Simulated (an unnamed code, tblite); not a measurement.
## Ladder of methods for the band gap of chalcopyrite AgGaSe2

Reference value: 1.83 eV (measured, temperature not stated, no zero-point or thermal correction, direct or pseudo-direct at Γ; as tabulated in Ghosh et al. (2024), arXiv:2401.16805).

```tsv
level (code)	value (eV)	cell (Å³/atom)	difference (eV)
GFN1-xTB (tblite)	0.45	24.57	-1.38
r²SCAN+SOC (unnamed code)	0.97	24.42	-0.86
HSE06+SOC (unnamed code)	1.52	24.42	-0.31
```

Leaving aside GFN1-xTB, which can be fitted to such values or carry a doubt: The best agreement in this table is that of HSE06+SOC (-0.31 eV). r²SCAN+SOC (-0.86 eV) lies farthest from it. Every level misses the reference by more than 0.3 eV.

Density-functional values are differences of (generalised) Kohn–Sham levels of a static lattice; semilocal ones lie below quasiparticle gaps as a rule. Measured values hold zero-point and thermal shifts unless a correction is named. Levels without +SOC have no spin–orbit coupling; where heavier elements are present it shifts gaps, mostly down, and can invert bands.  GFN1-xTB: the gap is read on the k mesh or supercell of the run alone and can be too large. GFN1-xTB: the method was fitted mainly to molecules. Values are at the measured cell; GFN1-xTB at the level's own relaxed cell. Cutoffs and k meshes differ between the levels. The unnamed code's density-functional and Hartree–Fock values are scalar-relativistic unless marked +SOC, with PAW data made under PBE.

Differences are worked out from the printed values.

The unnamed code is a program for electronic structure.
